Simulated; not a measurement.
Li2S (anti-fluorite, Fm-3m), PBE in a plane-wave PAW code, all energies at zero smearing, with the estimated change up to a 700 eV cutoff added, with one set of potentials and settings (totals compare only within such a set). Cell of 3 atoms (2 Li, 1 S): -1315.507 eV.

| element | reference phase | E (eV/atom) |
|---|---|---|
| Li | Fm-3m, 1 atoms in the cell | -204.6902 |
| S | Fddd, 32 atoms in the cell | -902.0599 |

Formation energy per atom, worked out: (-1315.507 − 2×(-204.6902) − 1×(-902.0599))/3 = -1.356 eV/atom (-131 kJ per mol of atoms), at 0 K, without zero-point energy or fitted corrections.

Measured, for comparison: ΔH_f (eV/atom) -1.52 [room temperature; 298 K; as given in Yubo Zhang, Daniil A. Kitchaev, Julia Yang et al., npj Computational Materials (2018), doi:10.1038/s41524-018-0065-z] against -1.36. The calculation is for a static lattice.

The cell was relaxed with PBE under the symmetry of its start. The references are the lowest solids computed at this level, not always the standard phases.

Potentials: the later of the program's two PAW sets.
